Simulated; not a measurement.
# B(PH3)H3 (BPH6): single points with varied inputs

Aim: run B(PH3)H3 (BPH6) under a spread of inputs, and see what each costs and gives.

Program: an electronic-structure code, Gaussian basis. Level of theory: the settings change from run to run. These are calculated values, not measurements.

### 1 The molecule

The geometry comes from an earlier relaxation with PBE0-D4 in a triple-zeta def2 set; it is a stationary point, not always the lowest conformer.

8 atoms, charge 0, spin multiplicity 1.

Atoms are counted from 1 here; the program's logs count them from 0.

Bond lengths: B1–P2 1.911 Å, B1–H6 1.209 Å, B1–H7 1.209 Å, B1–H8 1.209 Å, P2–H3 1.408 Å, P2–H4 1.408 Å, P2–H5 1.408 Å. Angles: P2–B1–H6 103.7°, P2–B1–H7 103.8°, P2–B1–H8 103.8°, H6–B1–H7 114.5°, H6–B1–H8 114.5°, H7–B1–H8 114.5°, B1–P2–H3 118.0°, B1–P2–H4 118.0°, B1–P2–H5 118.1°, H3–P2–H4 99.7°, H3–P2–H5 99.7°, H4–P2–H5 99.7°.

### 2 PBE0/aug-cc-pVDZ

Options: coordinates scaled by 0.96, the search for lower states set to off.

The input, in.yaml:

```yaml
crystal:
  periodic: [false, false, false]
  atoms:
    - {symbol: B, position_ang: [-0.003954, 0.008818, -1.051437]}
    - {symbol: P, position_ang: [0.002286, -0.006211, 0.782575]}
    - {symbol: H, position_ang: [0.663916, 0.983457, 1.423534]}
    - {symbol: H, position_ang: [0.537504, -1.079829, 1.406169]}
    - {symbol: H, position_ang: [-1.186197, 0.061268, 1.423717]}
    - {symbol: H, position_ang: [1.121045, -0.050486, -1.331540]}
    - {symbol: H, position_ang: [-0.514241, 1.016370, -1.319230]}
    - {symbol: H, position_ang: [-0.620349, -0.933387, -1.333777]}
basis:
  gaussian: {orbitals: aug-cc-pVDZ}
hamiltonian: {xc: {name: PBE0}}
scf: {lower_state_search: off}
output: {forces: true}
```

Run with:

```
> dft run in.yaml --threads 4 --pin off --events-out ev --progress --plain --max-ram 3916MiB
```

The program printed:

```text
Functional definition: PBE0
  name "PBE0"
  cite "Adamo & Barone, J. Chem. Phys. 110, 6158 (1999) doi:10.1063/1.478522"
  cite "Perdew, Burke & Ernzerhof, Phys. Rev. Lett. 77, 3865 (1996) doi:10.1103/PhysRevLett.77.3865"
  parent pbe
  parameter a = 0.25
  parameter kappa = 0.804
  parameter beta = 0.06672455060314922
  exchange = (1 - a)*pbe_x(kappa = kappa, mu = beta*pi^2/3) + a*exact_x
  correlation = pbe_c(beta = beta)
these checks for a lower state are left out or cut short: stability, starts, cluster_reference, orbital_swaps, neighbouring_geometries, increment
1008 factors; integrals over basis functions are off by at most 6.6e-4 eV
mean field evaluation 1: about -10052.5632 eV, gradient 3.7e1 eV
mean field evaluation 2: about -10052.3644 eV, gradient 3.6e1 eV
mean field evaluation 4: about -10057.1459 eV, gradient 5.3e-1 eV
mean field evaluation 8: about -10057.1415 eV, gradient 3.2e-2 eV
mean field -10057.14147528 eV, -369.5931322410 hartree, gradient 4.3e-6 eV, S^2 0.000000; 0 other end points of the search recorded, 0 dependent functions left out
the calculation of the forces begins
reference -10057.14152947 eV, -369.5931342326 hartree; 13, 13 occupied and 91, 91 virtual orbitals, 1008 factors
Total energy: -10057.14152947 eV, -369.5931342326 hartree
Atom 0 at    -0.003954     0.008818    -1.051437 Å, force    -0.000831     0.001856    -0.283536 eV/Å
Atom 1 at     0.002286    -0.006211     0.782575 Å, force    -0.004351     0.008981    -0.941912 eV/Å
Atom 2 at     0.663916     0.983457     1.423534 Å, force     0.904467     1.355784     0.854093 eV/Å
Atom 3 at     0.537504    -1.079829     1.406169 Å, force     0.733269    -1.469018     0.830744 eV/Å
Atom 4 at    -1.186197     0.061268     1.423717 Å, force    -1.627154     0.091469     0.852858 eV/Å
Atom 5 at     1.121045    -0.050486    -1.331540 Å, force     1.356836    -0.071740    -0.441567 eV/Å
Atom 6 at    -0.514241     1.016370    -1.319230 Å, force    -0.616159     1.218844    -0.426138 eV/Å
Atom 7 at    -0.620349    -0.933387    -1.333777 Å, force    -0.746078    -1.136176    -0.444542 eV/Å
Dipole moment:     0.002781    -0.006708     0.818139 e Å
Checks for a lower state left out: stability, starts, cluster_reference, orbital_swaps, neighbouring_geometries, increment
```

It took 0.6 s on 4 threads of Arm Neoverse V2, shared host.

Largest force 1.840 eV/Å, dipole 3.93 D.

### 3 PBE0/aug-cc-pVDZ

This run has a grid of angular degree 23, finite nuclei.

The input, in.yaml:

```yaml
crystal:
  periodic: [false, false, false]
  atoms:
    - {symbol: B, position_ang: [-0.004118, 0.009185, -1.095247]}
    - {symbol: P, position_ang: [0.002381, -0.006470, 0.815182]}
    - {symbol: H, position_ang: [0.691579, 1.024435, 1.482848]}
    - {symbol: H, position_ang: [0.559900, -1.124822, 1.464759]}
    - {symbol: H, position_ang: [-1.235622, 0.063821, 1.483038]}
    - {symbol: H, position_ang: [1.167755, -0.052590, -1.387021]}
    - {symbol: H, position_ang: [-0.535668, 1.058719, -1.374197]}
    - {symbol: H, position_ang: [-0.646197, -0.972278, -1.389351]}
basis:
  gaussian: {orbitals: aug-cc-pVDZ, final_grid: {core_spheres: 8, valence_spheres: 7, degree: 23}, nuclear_model: gaussian}
hamiltonian: {xc: {name: PBE0}}
scf: {omitted_lower_state_checks: [starts]}
output: {forces: true}
```

The command is unchanged.

The program printed:

```text
Functional definition: PBE0
  name "PBE0"
  cite "Adamo & Barone, J. Chem. Phys. 110, 6158 (1999) doi:10.1063/1.478522"
  cite "Perdew, Burke & Ernzerhof, Phys. Rev. Lett. 77, 3865 (1996) doi:10.1103/PhysRevLett.77.3865"
  parent pbe
  parameter a = 0.25
  parameter kappa = 0.804
  parameter beta = 0.06672455060314922
  exchange = (1 - a)*pbe_x(kappa = kappa, mu = beta*pi^2/3) + a*exact_x
  correlation = pbe_c(beta = beta)
these checks for a lower state are left out or cut short: starts
1008 factors; integrals over basis functions are off by at most 7.7e-4 eV
mean field evaluation 1: about -10053.4197 eV, gradient 3.4e1 eV
mean field evaluation 2: about -10053.1410 eV, gradient 3.4e1 eV
mean field evaluation 4: about -10057.4981 eV, gradient 5.0e-1 eV
mean field evaluation 8: about -10057.4941 eV, gradient 2.4e-2 eV
mean field -10057.49409079 eV, -369.6060906221 hartree, gradient 3.5e-5 eV, S^2 0.000000; 0 other end points of the search recorded, 0 dependent functions left out
the calculation of the forces begins
reference -10057.49414312 eV, -369.6060925453 hartree; 13, 13 occupied and 91, 91 virtual orbitals, 1008 factors
Total energy: -10057.49414312 eV, -369.6060925453 hartree
Atom 0 at    -0.004118     0.009185    -1.095247 Å, force     0.000370     0.000013    -0.152469 eV/Å
Atom 1 at     0.002381    -0.006470     0.815182 Å, force    -0.000025     0.000786    -0.117860 eV/Å
Atom 2 at     0.691579     1.024435     1.482848 Å, force     0.151524     0.228676     0.143963 eV/Å
Atom 3 at     0.559900    -1.124822     1.464759 Å, force     0.124046    -0.246868     0.140394 eV/Å
Atom 4 at    -1.235622     0.063821     1.483038 Å, force    -0.274077     0.014898     0.142956 eV/Å
Atom 5 at     1.167755    -0.052590    -1.387021 Å, force     0.175486    -0.009858    -0.053191 eV/Å
Atom 6 at    -0.535668     1.058719    -1.374197 Å, force    -0.079657     0.159036    -0.050532 eV/Å
Atom 7 at    -0.646197    -0.972278    -1.389351 Å, force    -0.097666    -0.146683    -0.053261 eV/Å
Dipole moment:     0.002848    -0.006899     0.841388 e Å
Checks for a lower state left out: starts
```

Run time: 0.6 s. Hardware: 4 threads of Arm Neoverse V2, shared host.

Largest force 0.310 eV/Å, dipole 4.04 D.

### 4 HSE06/cc-pVDZ

Options: multiplicity 3, atoms shaken by 0.03 Å.

The input, in.yaml:

```yaml
crystal:
  periodic: [false, false, false]
  atoms:
    - {symbol: B, position_ang: [-0.053071, -0.027818, -1.112035]}
    - {symbol: P, position_ang: [0.030970, 0.007897, 0.820740]}
    - {symbol: H, position_ang: [0.675553, 1.007255, 1.464440]}
    - {symbol: H, position_ang: [0.578648, -1.117050, 1.518566]}
    - {symbol: H, position_ang: [-1.244519, 0.042183, 1.515242]}
    - {symbol: H, position_ang: [1.144800, -0.089962, -1.360736]}
    - {symbol: H, position_ang: [-0.509347, 1.040663, -1.381599]}
    - {symbol: H, position_ang: [-0.660052, -1.010365, -1.393806]}
basis:
  gaussian: {orbitals: cc-pVDZ}
magnetization: {spin_polarized: true, initial_magnetization: 2}
hamiltonian: {xc: {name: HSE06}}
```

The command is unchanged.

The program printed:

```text
Functional definition: HSE06
  name "HSE06"
  cite "Heyd, Scuseria & Ernzerhof, J. Chem. Phys. 118, 8207 (2003) doi:10.1063/1.1564060"
  cite "Krukau, Vydrov, Izmaylov & Scuseria, J. Chem. Phys. 125, 224106 (2006) doi:10.1063/1.2404663"
  cite "Heyd & Scuseria, J. Chem. Phys. 120, 7274 (2004) doi:10.1063/1.1668634"
  cite "Ernzerhof & Perdew, J. Chem. Phys. 109, 3313 (1998) doi:10.1063/1.476928"
  cite "Perdew, Burke & Ernzerhof, Phys. Rev. Lett. 77, 3865 (1996) doi:10.1103/PhysRevLett.77.3865"
  parent pbe
  parameter a = 0.25
  parameter omega = 0.11/bohr
  # The whole range is PBE's own exchange, as in plane waves. The composition of these papers is wPBEh.
  exchange = pbe_x - a*pbe_x_sr(omega) + a*exact_x_sr(omega)
  correlation = pbe_c
577 factors; integrals over basis functions are off by at most 1.2e-3 eV
60 factors; integrals over basis functions are off by at most 1.1e-6 eV
mean field evaluation 1: about -10046.0371 eV, gradient 2.0e1 eV
mean field evaluation 2: about -10041.4067 eV, gradient 3.0e1 eV
mean field evaluation 4: about -10049.6207 eV, gradient 2.9e0 eV
mean field evaluation 8: about -10049.8772 eV, gradient 2.5e-1 eV
mean field evaluation 16: about -10049.8795 eV, gradient 1.2e-2 eV
mean field evaluation 32: about -10049.8795 eV, gradient 4.9e-5 eV
mean field evaluation 64: about -10049.4056 eV, gradient 7.5e-1 eV
mean field -10049.87953446 eV, -369.3262608385 hartree, gradient 2.2e-5 eV, S^2 2.010645; 9 other end points of the search recorded, 0 dependent functions left out
reference -10049.87956699 eV, -369.3262620339 hartree; 14, 12 occupied and 48, 50 virtual orbitals, 577 factors
Total energy: -10049.87956699 eV, -369.3262620339 hartree
```

Run time: 2.2 s. Hardware: 4 threads of Arm Neoverse V2, shared host.

⟨S²⟩ 2.011.

### 5 r2SCANh/6-31++G**

Set apart from the defaults: D4 dispersion.

The input, in.yaml:

```yaml
crystal:
  periodic: [false, false, false]
  atoms:
    - {symbol: B, position_ang: [-0.004118, 0.009185, -1.095247]}
    - {symbol: P, position_ang: [0.002381, -0.006470, 0.815182]}
    - {symbol: H, position_ang: [0.691579, 1.024435, 1.482848]}
    - {symbol: H, position_ang: [0.559900, -1.124822, 1.464759]}
    - {symbol: H, position_ang: [-1.235622, 0.063821, 1.483038]}
    - {symbol: H, position_ang: [1.167755, -0.052590, -1.387021]}
    - {symbol: H, position_ang: [-0.535668, 1.058719, -1.374197]}
    - {symbol: H, position_ang: [-0.646197, -0.972278, -1.389351]}
basis:
  gaussian: {orbitals: "6-31++G**"}
hamiltonian: {xc: {name: r2SCANh}, dispersion: d4}
scf: {omitted_lower_state_checks: [starts]}
```

The command is unchanged.

The program printed:

```text
Functional definition: r2SCANh
  name "r2SCANh"
  cite "Bursch, Neugebauer, Ehlert & Grimme, J. Chem. Phys. 156, 134105 (2022) doi:10.1063/5.0086040"
  cite "Furness, Kaplan, Ning, Perdew & Sun, J. Phys. Chem. Lett. 11, 8208 (2020) doi:10.1021/acs.jpclett.0c02405"
  cite "Furness, Kaplan, Ning, Perdew & Sun, J. Phys. Chem. Lett. 11, 9248 (2020) doi:10.1021/acs.jpclett.0c03077"
  parent r2scan
  parameter a = 0.1
  parameter k0 = 0.174
  parameter k1 = 0.065
  parameter a1 = 4.9479
  exchange = (1 - a)*r2scan_x(k0 = k0, k1 = k1, a1 = a1) + a*exact_x
  correlation = r2scan_c
these checks for a lower state are left out or cut short: starts
803 factors; their error is unknown
mean field evaluation 1: about -10055.8137 eV, gradient 3.7e1 eV
mean field evaluation 2: about -10054.7094 eV, gradient 3.9e1 eV
mean field evaluation 4: about -10060.4229 eV, gradient 8.3e-1 eV
mean field evaluation 8: about -10060.4298 eV, gradient 1.6e-1 eV
mean field -10060.42986176 eV, -369.7139782156 hartree, gradient 3.1e-5 eV, S^2 0.000000; 0 other end points of the search recorded, 0 dependent functions left out
reference -10060.42988880 eV, -369.7139792090 hartree; 13, 13 occupied and 65, 65 virtual orbitals, 803 factors
Total energy: -10060.45695009 eV, -369.7149736931 hartree
Checks for a lower state left out: starts
```

Run time: 0.85 s. Hardware: 4 threads of Arm Neoverse V2, shared host.

### 6 The runs in one table

| level | charge | multiplicity | geometry | functions | energy (eV) | time |
| --- | --- | --- | --- | --- | --- | --- |
| PBE0/aug-cc-pVDZ | 0 | 1 | scaled | 104 | -10057.142 | 0.6 s |
| PBE0/aug-cc-pVDZ | 0 | 1 | relaxed | 104 | -10057.494 | 0.6 s |
| HSE06/cc-pVDZ | 0 | 3 | shaken | 62 | -10049.880 | 2.2 s |
| r2SCANh/6-31++G** | 0 | 1 | relaxed | 78 | -10060.457 | 0.85 s |

### 7 Outcome

```
                                         quantity                    value
                                             runs                        4
                                         quickest  PBE0/aug-cc-pVDZ, 0.6 s
                                          slowest     HSE06/cc-pVDZ, 2.2 s
spread of total energies, same state and geometry                   3.0 eV
```

In words: HSE06/cc-pVDZ took 4 times as long as PBE0/aug-cc-pVDZ. The jobs differ in tasks and options as well as level. Total energies at one charge and spin differ by 3 eV between levels, so only differences within one level mean anything. At the PBE0-D4/def2-TZVP geometry and in the same state, the sound runs without point charges leave forces up to 0.31 eV/Å (PBE0/aug-cc-pVDZ), against 1.8 eV/Å where the atoms were moved.
